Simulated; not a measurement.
Results of r²SCAN (plane waves, PAW) for 1T (CdI2-type) ZrSe2.

Settings: plane-wave cutoff 560 eV, 12×12×6 k mesh (along the axes of the cell as run), Fermi–Dirac smearing 0.01 eV, scalar-relativistic PAW data made under PBE.

Cell (measured lattice):

```
ZrSe2
1.0
    3.77000     0.00000     0.00000
   -1.88500     3.26492     0.00000
    0.00000     0.00000     6.12800
Zr Se
1 2
Direct
  0.00000   0.00000   0.00000
  0.33333   0.66667   0.25600
  0.66667   0.33333   0.74400
```

Problem. Estimate the band gap and smallest direct gap on the k points sampled that the calculation returns.

Solution. 
- band gap: 0.54 eV
- smallest direct gap on the k points sampled: 1.32 eV

Measured, for comparison: band gap 1.18 eV (temperature not stated, no zero-point or thermal correction, fundamental, indirect, our sources range from 0.90 to 1.20; as tabulated in Rybak et al. (2022), arXiv:2210.12074).

Note: cell and atoms aren't relaxed at this level (largest force component 0.03 eV/Å, pressure 1.9 GPa).

Spin–orbit coupling is not included.

Static lattice: no zero-point or thermal effects.

Computing time: roughly 50 core-seconds.
